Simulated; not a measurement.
**SiOF (doublet): wB97M-V, B2PLYP, RPA-PBE over vertical spin and charge gaps and displaced geometries, cc-pVDZ**

How well do these functionals follow the top wave-function level for SiOF (doublet) over vertical spin and charge gaps and displaced geometries?

Computed with an electronic-structure code, Gaussian basis. Level: cc-pVDZ, all electrons in the functionals, frozen cores in the correlation of double hybrids and RPA.

Plan: wB97M-V, B2PLYP, RPA-PBE, at charge 0, doublet; charge 0, quartet; charge 1, singlet; charge 1, triplet; displaced geometry v1; displaced geometry v2.

23 further runs of the same task are left out: 4 for a known fault of the program, 8 that didn't finish, 11 set aside as unsound or not needed.

### 1 What is computed

The geometry is a PBE0/def2-TZVP stationary point (not a proven minimum).

3 atoms, charge 0, spin multiplicity 2.

Atoms are counted from 1 here; the program's logs count them from 0.

Bond lengths: F1–Si2 1.587 Å, Si2–O3 1.520 Å. Angles: F1–Si2–O3 126.9°.

Coordinates:

```xyz
3
FOSi
F     0.0000   -0.2796    1.3465
Si    0.0000    0.3829   -0.0952
O     0.0000   -0.3401   -1.4318
```

No dispersion term is added; wB97M-V holds VV10 nonlocal correlation.

The geometry shown and the zero of energy belong to the point charge 0, doublet. The yardstick, UCCSDT(Q), and other wave-function levels (R restricted, U unrestricted, valence and pair active spaces) come from earlier runs.

### 2 wB97M-V, charge 0, doublet

The input, in.yaml:

```yaml
crystal:
  periodic: [false, false, false]
  atoms:
    - {symbol: F, position_ang: [0.000000, -0.279589, 1.346482]}
    - {symbol: Si, position_ang: [0.000000, 0.382864, -0.095161]}
    - {symbol: O, position_ang: [0.000000, -0.340087, -1.431827]}
basis:
  gaussian: {orbitals: cc-pVDZ}
magnetization: {spin_polarized: true, initial_magnetization: 1}
hamiltonian: {xc: {name: wB97M-V}}
output: {forces: true, orbitals: {seedname: orbitals}}
```

The run is started by

```console
> dft run in.yaml --threads 1 --pin off --events-out ev --progress --plain --max-ram 2393MiB
```

Standard output (excerpt; [...] marks lines left out):

```text
Functional definition: wB97M-V
  name "wB97M-V"
  cite "Mardirossian & Head-Gordon, J. Chem. Phys. 144, 214110 (2016) doi:10.1063/1.4952647"
  cite "Becke, J. Chem. Phys. 107, 8554 (1997) doi:10.1063/1.475007"
  cite "Vydrov & Van Voorhis, J. Chem. Phys. 133, 244103 (2010) doi:10.1063/1.3521275"
  # Of w^i u^j: cxij and so on, Table III.
[...]
  gx(w, u) = 1 - cx + cx01*u + cx10*w
  gss(w, u) = css00 + css04*u^4 + css10*w + css20*w^2 + css43*w^4*u^3
  gos(w, u) = cos00 + cos10*w + (cos20 + cos21*u)*w^2 + (cos60 + cos61*u)*w^6
[...]
      + integral(e_c_pw_mod_opposite_spin*gos(b97_w_opposite, b97_u_opposite)) + vv10(b, c)
443 factors; integrals over basis functions are off by at most 5.1e-4 eV
110 factors; integrals over basis functions are off by at most 8.2e-6 eV
[...]
mean field -12639.79508997 eV, -464.5039019954 hartree, gradient 4.5e-5 eV, S^2 0.753761; 0 other end points of the search recorded, 0 dependent functions left out
[...]
reference -12639.79511867 eV, -464.5039030504 hartree; 16, 15 occupied and 30, 31 virtual orbitals, 443 factors
Total energy: -12639.79511867 eV, -464.5039030504 hartree
Atom 0 at     0.000000    -0.279589     1.346482 Å, force     0.000000    -0.887572     1.882602 eV/Å
Atom 1 at     0.000000     0.382864    -0.095161 Å, force    -0.000000     1.754989    -0.323683 eV/Å
Atom 2 at     0.000000    -0.340087    -1.431827 Å, force     0.000000    -0.867417    -1.558919 eV/Å
Dipole moment:    -0.000000     0.352594     0.361804 e Å
```

Run time: 8 s. Hardware: 1 thread of Arm Neoverse V1, shared host.

From the report: ⟨S²⟩ of the determinant 0.754 (pure doublet: 0.75).

### 3 wB97M-V, charge 0, quartet

Edit in.yaml of step 2 so:

```diff
@@ -8,4 +8,4 @@
   gaussian: {orbitals: cc-pVDZ}
-magnetization: {spin_polarized: true, initial_magnetization: 1}
+magnetization: {spin_polarized: true, initial_magnetization: 3}
 hamiltonian: {xc: {name: wB97M-V}}
-output: {forces: true, orbitals: {seedname: orbitals}}
+output: {orbitals: {seedname: orbitals}}
```

Launched as before.

Standard output (excerpt; [...] marks lines left out):

```text
Functional definition: wB97M-V
  name "wB97M-V"
  cite "Mardirossian & Head-Gordon, J. Chem. Phys. 144, 214110 (2016) doi:10.1063/1.4952647"
  cite "Becke, J. Chem. Phys. 107, 8554 (1997) doi:10.1063/1.475007"
  cite "Vydrov & Van Voorhis, J. Chem. Phys. 133, 244103 (2010) doi:10.1063/1.3521275"
  # Of w^i u^j: cxij and so on, Table III.
[...]
  gx(w, u) = 1 - cx + cx01*u + cx10*w
  gss(w, u) = css00 + css04*u^4 + css10*w + css20*w^2 + css43*w^4*u^3
  gos(w, u) = cos00 + cos10*w + (cos20 + cos21*u)*w^2 + (cos60 + cos61*u)*w^6
[...]
      + integral(e_c_pw_mod_opposite_spin*gos(b97_w_opposite, b97_u_opposite)) + vv10(b, c)
443 factors; integrals over basis functions are off by at most 5.1e-4 eV
110 factors; integrals over basis functions are off by at most 8.2e-6 eV
[...]
mean field -12634.67187068 eV, -464.3156271592 hartree, gradient 3.0e-6 eV, S^2 3.752563; 2 other end points of the search recorded, 0 dependent functions left out
reference -12634.67189873 eV, -464.3156281900 hartree; 17, 14 occupied and 29, 32 virtual orbitals, 443 factors
Total energy: -12634.67189873 eV, -464.3156281900 hartree
```

Wall time 21 s (1 thread of Arm Neoverse V1, shared host).

From the report: ⟨S²⟩ of the determinant 3.753 (pure quartet: 3.75).

From charge 0, doublet: +494.3 kJ/mol.

### 4 wB97M-V, charge 1, singlet

Edit in.yaml of step 3 so:

```diff
@@ -8,3 +8,4 @@
   gaussian: {orbitals: cc-pVDZ}
-magnetization: {spin_polarized: true, initial_magnetization: 3}
+total_charge: 1
+magnetization: {spin_polarized: true, initial_magnetization: 0}
 hamiltonian: {xc: {name: wB97M-V}}
```

Same command.

Standard output (excerpt; [...] marks lines left out):

```text
Functional definition: wB97M-V
  name "wB97M-V"
  cite "Mardirossian & Head-Gordon, J. Chem. Phys. 144, 214110 (2016) doi:10.1063/1.4952647"
  cite "Becke, J. Chem. Phys. 107, 8554 (1997) doi:10.1063/1.475007"
  cite "Vydrov & Van Voorhis, J. Chem. Phys. 133, 244103 (2010) doi:10.1063/1.3521275"
  # Of w^i u^j: cxij and so on, Table III.
[...]
  gx(w, u) = 1 - cx + cx01*u + cx10*w
  gss(w, u) = css00 + css04*u^4 + css10*w + css20*w^2 + css43*w^4*u^3
  gos(w, u) = cos00 + cos10*w + (cos20 + cos21*u)*w^2 + (cos60 + cos61*u)*w^6
[...]
      + integral(e_c_pw_mod_opposite_spin*gos(b97_w_opposite, b97_u_opposite)) + vv10(b, c)
442 factors; integrals over basis functions are off by at most 5.2e-4 eV
110 factors; integrals over basis functions are off by at most 8.2e-6 eV
[...]
mean field -12629.10952386 eV, -464.1112146841 hartree, gradient 9.3e-6 eV, S^2 0.000000; 2 other end points of the search recorded, 0 dependent functions left out
reference -12629.10955259 eV, -464.1112157396 hartree; 15, 15 occupied and 31, 31 virtual orbitals, 442 factors
Total energy: -12629.10955259 eV, -464.1112157396 hartree
```

Wall time 13 s (1 thread of Arm Neoverse V1, shared host).

From the report: ⟨S²⟩ of the determinant 0.000 (pure singlet: 0.00).

From charge 0, doublet: +1031.0 kJ/mol.

### 5 wB97M-V, charge 1, triplet

Edit in.yaml of step 4 so:

```diff
@@ -9,4 +9,4 @@
 total_charge: 1
-magnetization: {spin_polarized: true, initial_magnetization: 0}
+magnetization: {spin_polarized: true, initial_magnetization: 2}
 hamiltonian: {xc: {name: wB97M-V}}
-output: {orbitals: {seedname: orbitals}}
+output: {forces: true, orbitals: {seedname: orbitals}}
```

Same command.

Standard output (excerpt; [...] marks lines left out):

```text
Functional definition: wB97M-V
  name "wB97M-V"
  cite "Mardirossian & Head-Gordon, J. Chem. Phys. 144, 214110 (2016) doi:10.1063/1.4952647"
  cite "Becke, J. Chem. Phys. 107, 8554 (1997) doi:10.1063/1.475007"
  cite "Vydrov & Van Voorhis, J. Chem. Phys. 133, 244103 (2010) doi:10.1063/1.3521275"
  # Of w^i u^j: cxij and so on, Table III.
[...]
  gx(w, u) = 1 - cx + cx01*u + cx10*w
  gss(w, u) = css00 + css04*u^4 + css10*w + css20*w^2 + css43*w^4*u^3
  gos(w, u) = cos00 + cos10*w + (cos20 + cos21*u)*w^2 + (cos60 + cos61*u)*w^6
[...]
      + integral(e_c_pw_mod_opposite_spin*gos(b97_w_opposite, b97_u_opposite)) + vv10(b, c)
442 factors; integrals over basis functions are off by at most 5.2e-4 eV
110 factors; integrals over basis functions are off by at most 8.2e-6 eV
[...]
mean field -12627.99286162 eV, -464.0701781036 hartree, gradient 6.6e-6 eV, S^2 2.003511; 1 other end points of the search recorded, 0 dependent functions left out
[...]
reference -12627.99288881 eV, -464.0701791028 hartree; 16, 14 occupied and 30, 32 virtual orbitals, 442 factors
Total energy: -12627.99288881 eV, -464.0701791028 hartree
Atom 0 at     0.000000    -0.279589     1.346482 Å, force    -0.000000    -0.608727     0.162921 eV/Å
Atom 1 at     0.000000     0.382864    -0.095161 Å, force    -0.000000     4.707194     6.350168 eV/Å
Atom 2 at     0.000000    -0.340087    -1.431827 Å, force     0.000000    -4.098468    -6.513089 eV/Å
Dipole moment:    -0.000000     0.448234    -0.233165 e Å
```

It took 12 s on 1 thread of Arm Neoverse V1, shared host.

From the report: ⟨S²⟩ of the determinant 2.004 (pure triplet: 2.00).

From charge 0, doublet: +1138.7 kJ/mol.

### 6 wB97M-V, displaced geometry v1

The input, in.yaml:

```yaml
crystal:
  periodic: [false, false, false]
  atoms:
    - {symbol: F, position_ang: [-0.011583, -0.283350, 1.365084]}
    - {symbol: Si, position_ang: [-0.012416, 0.362960, -0.087712]}
    - {symbol: O, position_ang: [0.035548, -0.300681, -1.466991]}
basis:
  gaussian: {orbitals: cc-pVDZ}
magnetization: {spin_polarized: true, initial_magnetization: 1}
hamiltonian: {xc: {name: wB97M-V}}
output: {orbitals: {seedname: orbitals}}
```

Launched as before.

Standard output (excerpt; [...] marks lines left out):

```text
Functional definition: wB97M-V
  name "wB97M-V"
  cite "Mardirossian & Head-Gordon, J. Chem. Phys. 144, 214110 (2016) doi:10.1063/1.4952647"
  cite "Becke, J. Chem. Phys. 107, 8554 (1997) doi:10.1063/1.475007"
  cite "Vydrov & Van Voorhis, J. Chem. Phys. 133, 244103 (2010) doi:10.1063/1.3521275"
  # Of w^i u^j: cxij and so on, Table III.
[...]
  gx(w, u) = 1 - cx + cx01*u + cx10*w
  gss(w, u) = css00 + css04*u^4 + css10*w + css20*w^2 + css43*w^4*u^3
  gos(w, u) = cos00 + cos10*w + (cos20 + cos21*u)*w^2 + (cos60 + cos61*u)*w^6
[...]
      + integral(e_c_pw_mod_opposite_spin*gos(b97_w_opposite, b97_u_opposite)) + vv10(b, c)
443 factors; integrals over basis functions are off by at most 5.2e-4 eV
110 factors; integrals over basis functions are off by at most 8.3e-6 eV
[...]
mean field -12639.80958094 eV, -464.5044345289 hartree, gradient 4.3e-5 eV, S^2 0.753709; 0 other end points of the search recorded, 0 dependent functions left out
reference -12639.80960964 eV, -464.5044355837 hartree; 16, 15 occupied and 30, 31 virtual orbitals, 443 factors
Total energy: -12639.80960964 eV, -464.5044355837 hartree
```

Wall time 8 s (1 thread of Arm Neoverse V1, shared host).

From the report: ⟨S²⟩ of the determinant 0.754 (pure doublet: 0.75).

From charge 0, doublet: -1.4 kJ/mol.

### 7 wB97M-V, displaced geometry v2

The input, in.yaml:

```yaml
crystal:
  periodic: [false, false, false]
  atoms:
    - {symbol: F, position_ang: [0.095787, -0.277217, 1.340455]}
    - {symbol: Si, position_ang: [-0.069087, 0.393609, -0.089595]}
    - {symbol: O, position_ang: [0.007534, -0.361765, -1.434441]}
basis:
  gaussian: {orbitals: cc-pVDZ}
magnetization: {spin_polarized: true, initial_magnetization: 1}
hamiltonian: {xc: {name: wB97M-V}}
output: {forces: true, orbitals: {seedname: orbitals}}
```

Launched as before.

Standard output (excerpt; [...] marks lines left out):

```text
Functional definition: wB97M-V
  name "wB97M-V"
  cite "Mardirossian & Head-Gordon, J. Chem. Phys. 144, 214110 (2016) doi:10.1063/1.4952647"
  cite "Becke, J. Chem. Phys. 107, 8554 (1997) doi:10.1063/1.475007"
  cite "Vydrov & Van Voorhis, J. Chem. Phys. 133, 244103 (2010) doi:10.1063/1.3521275"
  # Of w^i u^j: cxij and so on, Table III.
[...]
  gx(w, u) = 1 - cx + cx01*u + cx10*w
  gss(w, u) = css00 + css04*u^4 + css10*w + css20*w^2 + css43*w^4*u^3
  gos(w, u) = cos00 + cos10*w + (cos20 + cos21*u)*w^2 + (cos60 + cos61*u)*w^6
[...]
      + integral(e_c_pw_mod_opposite_spin*gos(b97_w_opposite, b97_u_opposite)) + vv10(b, c)
443 factors; integrals over basis functions are off by at most 5.1e-4 eV
110 factors; integrals over basis functions are off by at most 7.6e-6 eV
[...]
mean field -12639.82603657 eV, -464.5050392622 hartree, gradient 5.3e-5 eV, S^2 0.754386; 0 other end points of the search recorded, 0 dependent functions left out
[...]
reference -12639.82606525 eV, -464.5050403161 hartree; 16, 15 occupied and 30, 31 virtual orbitals, 443 factors
Total energy: -12639.82606525 eV, -464.5050403161 hartree
Atom 0 at     0.095787    -0.277217     1.340455 Å, force     0.203878    -0.817384     1.823345 eV/Å
Atom 1 at    -0.069087     0.393609    -0.089595 Å, force    -0.224280     1.044632    -1.346949 eV/Å
Atom 2 at     0.007534    -0.361765    -1.434441 Å, force     0.020401    -0.227248    -0.476396 eV/Å
Dipole moment:    -0.047692     0.365563     0.363234 e Å
```

It took 8 s on 1 thread of Arm Neoverse V1, shared host.

From the report: ⟨S²⟩ of the determinant 0.754 (pure doublet: 0.75).

From charge 0, doublet: -3.0 kJ/mol.

### 8 B2PLYP, charge 0, doublet

The input, in.yaml:

```yaml
crystal:
  periodic: [false, false, false]
  atoms:
    - {symbol: F, position_ang: [0.000000, -0.279589, 1.346482]}
    - {symbol: Si, position_ang: [0.000000, 0.382864, -0.095161]}
    - {symbol: O, position_ang: [0.000000, -0.340087, -1.431827]}
basis:
  gaussian: {orbitals: cc-pVDZ}
magnetization: {spin_polarized: true, initial_magnetization: 1}
hamiltonian: {xc: {name: B2PLYP}}
correlation: {electrons: outside_noble_gas}
```

The command is unchanged.

Standard output (excerpt; [...] marks lines left out):

```text
Functional definition: B2PLYP
  name "B2PLYP"
  cite "Grimme, J. Chem. Phys. 124, 034108 (2006) doi:10.1063/1.2148954"
  cite "Becke, Phys. Rev. A 38, 3098 (1988) doi:10.1103/PhysRevA.38.3098"
  cite "Lee, Yang & Parr, Phys. Rev. B 37, 785 (1988) doi:10.1103/PhysRevB.37.785"
[...]
443 factors; integrals over basis functions are off by at most 5.1e-4 eV
[...]
mean field -12630.38633359 eV, -464.1581365760 hartree, gradient 7.4e-6 eV, S^2 0.759806; 1 other end points of the search recorded, 0 dependent functions left out
7 core orbitals not correlated: weight in the atoms' cores, before any rotation towards them, 1.000 or more for the frozen orbitals, at most 0.000 for the correlated occupied ones
reference -12630.38643538 eV, -464.1581403168 hartree; 9, 8 occupied and 30, 31 virtual orbitals, 443 factors
second order -15.38906350 eV of doubles, -0.00000000 eV of singles
Total energy: -12634.54148253 eV, -464.3108354830 hartree
```

Wall time 2.4 s (1 thread of Arm Neoverse V1, shared host).

From the report: ⟨S²⟩ of the determinant 0.760 (pure doublet: 0.75).

### 9 B2PLYP, charge 0, quartet

Edit in.yaml of step 8 so:

```diff
@@ -8,3 +8,3 @@
   gaussian: {orbitals: cc-pVDZ}
-magnetization: {spin_polarized: true, initial_magnetization: 1}
+magnetization: {spin_polarized: true, initial_magnetization: 3}
 hamiltonian: {xc: {name: B2PLYP}}
```

The command is unchanged.

Standard output (excerpt; [...] marks lines left out):

```text
Functional definition: B2PLYP
  name "B2PLYP"
  cite "Grimme, J. Chem. Phys. 124, 034108 (2006) doi:10.1063/1.2148954"
  cite "Becke, Phys. Rev. A 38, 3098 (1988) doi:10.1103/PhysRevA.38.3098"
  cite "Lee, Yang & Parr, Phys. Rev. B 37, 785 (1988) doi:10.1103/PhysRevB.37.785"
[...]
443 factors; integrals over basis functions are off by at most 5.1e-4 eV
[...]
mean field -12626.18731236 eV, -464.0038253922 hartree, gradient 1.5e-6 eV, S^2 3.755003; 3 other end points of the search recorded, 0 dependent functions left out
7 core orbitals not correlated: weight in the atoms' cores, before any rotation towards them, 1.000 or more for the frozen orbitals, at most 0.000 for the correlated occupied ones
reference -12626.18741711 eV, -464.0038292415 hartree; 10, 7 occupied and 29, 32 virtual orbitals, 443 factors
second order -12.31530699 eV of doubles, -0.00000000 eV of singles
Total energy: -12629.51255000 eV, -464.1260256213 hartree
```

Wall time 5.5 s (1 thread of Arm Neoverse V1, shared host).

From the report: ⟨S²⟩ of the determinant 3.755 (pure quartet: 3.75).

From charge 0, doublet: +485.2 kJ/mol.

### 10 B2PLYP, charge 1, singlet

Edit in.yaml of step 9 so:

```diff
@@ -8,3 +8,4 @@
   gaussian: {orbitals: cc-pVDZ}
-magnetization: {spin_polarized: true, initial_magnetization: 3}
+total_charge: 1
+magnetization: {spin_polarized: true, initial_magnetization: 0}
 hamiltonian: {xc: {name: B2PLYP}}
```

The command is unchanged.

Standard output (excerpt; [...] marks lines left out):

```text
Functional definition: B2PLYP
  name "B2PLYP"
  cite "Grimme, J. Chem. Phys. 124, 034108 (2006) doi:10.1063/1.2148954"
  cite "Becke, Phys. Rev. A 38, 3098 (1988) doi:10.1103/PhysRevA.38.3098"
  cite "Lee, Yang & Parr, Phys. Rev. B 37, 785 (1988) doi:10.1103/PhysRevB.37.785"
[...]
442 factors; integrals over basis functions are off by at most 5.2e-4 eV
[...]
mean field -12619.81621559 eV, -463.7696919044 hartree, gradient 1.6e-6 eV, S^2 0.619671; 7 other end points of the search recorded, 0 dependent functions left out
7 core orbitals not correlated: weight in the atoms' cores, before any rotation towards them, 1.000 or more for the frozen orbitals, at most 0.000 for the correlated occupied ones
reference -12619.81631582 eV, -463.7696955875 hartree; 8, 8 occupied and 31, 31 virtual orbitals, 442 factors
second order -14.10988270 eV of doubles, -0.00000000 eV of singles
Total energy: -12623.62598414 eV, -463.9096983163 hartree
```

It took 7.5 s on 1 thread of Arm Neoverse V1, shared host.

From the report: ⟨S²⟩ of the determinant 0.620 (pure singlet: 0.00). The determinant is far from a pure spin state, so its energy mixes those of several spin states (harmless only where they are near-degenerate, as at dissociation).

From charge 0, doublet: +1053.2 kJ/mol.

### 11 B2PLYP, charge 1, triplet

Edit in.yaml of step 10 so:

```diff
@@ -9,3 +9,3 @@
 total_charge: 1
-magnetization: {spin_polarized: true, initial_magnetization: 0}
+magnetization: {spin_polarized: true, initial_magnetization: 2}
 hamiltonian: {xc: {name: B2PLYP}}
```

The command is unchanged.

Standard output (excerpt; [...] marks lines left out):

```text
Functional definition: B2PLYP
  name "B2PLYP"
  cite "Grimme, J. Chem. Phys. 124, 034108 (2006) doi:10.1063/1.2148954"
  cite "Becke, Phys. Rev. A 38, 3098 (1988) doi:10.1103/PhysRevA.38.3098"
  cite "Lee, Yang & Parr, Phys. Rev. B 37, 785 (1988) doi:10.1103/PhysRevB.37.785"
[...]
442 factors; integrals over basis functions are off by at most 5.2e-4 eV
[...]
mean field -12619.23136880 eV, -463.7481991812 hartree, gradient 1.5e-6 eV, S^2 2.005829; 2 other end points of the search recorded, 0 dependent functions left out
7 core orbitals not correlated: weight in the atoms' cores, before any rotation towards them, 1.000 or more for the frozen orbitals, at most 0.000 for the correlated occupied ones
reference -12619.23146793 eV, -463.7482028242 hartree; 9, 7 occupied and 30, 32 virtual orbitals, 442 factors
second order -12.81667690 eV of doubles, -0.00000000 eV of singles
Total energy: -12622.69197070 eV, -463.8753739551 hartree
```

It took 3.1 s on 1 thread of Arm Neoverse V1, shared host.

From the report: ⟨S²⟩ of the determinant 2.006 (pure triplet: 2.00).

From charge 0, doublet: +1143.3 kJ/mol.

### 12 B2PLYP, displaced geometry v1

The input, in.yaml:

```yaml
crystal:
  periodic: [false, false, false]
  atoms:
    - {symbol: F, position_ang: [-0.011583, -0.283350, 1.365084]}
    - {symbol: Si, position_ang: [-0.012416, 0.362960, -0.087712]}
    - {symbol: O, position_ang: [0.035548, -0.300681, -1.466991]}
basis:
  gaussian: {orbitals: cc-pVDZ}
magnetization: {spin_polarized: true, initial_magnetization: 1}
hamiltonian: {xc: {name: B2PLYP}}
correlation: {electrons: outside_noble_gas}
```

Launched as before.

Standard output (excerpt; [...] marks lines left out):

```text
Functional definition: B2PLYP
  name "B2PLYP"
  cite "Grimme, J. Chem. Phys. 124, 034108 (2006) doi:10.1063/1.2148954"
  cite "Becke, Phys. Rev. A 38, 3098 (1988) doi:10.1103/PhysRevA.38.3098"
  cite "Lee, Yang & Parr, Phys. Rev. B 37, 785 (1988) doi:10.1103/PhysRevB.37.785"
[...]
443 factors; integrals over basis functions are off by at most 5.2e-4 eV
[...]
mean field -12630.38661757 eV, -464.1581470122 hartree, gradient 3.9e-6 eV, S^2 0.759546; 1 other end points of the search recorded, 0 dependent functions left out
7 core orbitals not correlated: weight in the atoms' cores, before any rotation towards them, 1.000 or more for the frozen orbitals, at most 0.000 for the correlated occupied ones
reference -12630.38671978 eV, -464.1581507682 hartree; 9, 8 occupied and 30, 31 virtual orbitals, 443 factors
second order -15.47404573 eV of doubles, -0.00000000 eV of singles
Total energy: -12634.56471213 eV, -464.3116891551 hartree
```

It took 2.4 s on 1 thread of Arm Neoverse V1, shared host.

From the report: ⟨S²⟩ of the determinant 0.760 (pure doublet: 0.75).

From charge 0, doublet: -2.2 kJ/mol.

### 13 B2PLYP, displaced geometry v2

The input, in.yaml:

```yaml
crystal:
  periodic: [false, false, false]
  atoms:
    - {symbol: F, position_ang: [0.095787, -0.277217, 1.340455]}
    - {symbol: Si, position_ang: [-0.069087, 0.393609, -0.089595]}
    - {symbol: O, position_ang: [0.007534, -0.361765, -1.434441]}
basis:
  gaussian: {orbitals: cc-pVDZ}
magnetization: {spin_polarized: true, initial_magnetization: 1}
hamiltonian: {xc: {name: B2PLYP}}
correlation: {electrons: outside_noble_gas}
```

Launched as before.

Standard output (excerpt; [...] marks lines left out):

```text
Functional definition: B2PLYP
  name "B2PLYP"
  cite "Grimme, J. Chem. Phys. 124, 034108 (2006) doi:10.1063/1.2148954"
  cite "Becke, Phys. Rev. A 38, 3098 (1988) doi:10.1103/PhysRevA.38.3098"
  cite "Lee, Yang & Parr, Phys. Rev. B 37, 785 (1988) doi:10.1103/PhysRevB.37.785"
[...]
443 factors; integrals over basis functions are off by at most 5.1e-4 eV
[...]
mean field -12630.40694737 eV, -464.1588941187 hartree, gradient 8.4e-6 eV, S^2 0.762073; 2 other end points of the search recorded, 0 dependent functions left out
7 core orbitals not correlated: weight in the atoms' cores, before any rotation towards them, 1.000 or more for the frozen orbitals, at most 0.000 for the correlated occupied ones
reference -12630.40704912 eV, -464.1588978579 hartree; 9, 8 occupied and 30, 31 virtual orbitals, 443 factors
second order -15.44220998 eV of doubles, -0.00000000 eV of singles
Total energy: -12634.57644582 eV, -464.3121203603 hartree
```

Wall time 3 s (1 thread of Arm Neoverse V1, shared host).

From the report: ⟨S²⟩ of the determinant 0.762 (pure doublet: 0.75).

From charge 0, doublet: -3.4 kJ/mol.

[end of part 1 of 2]
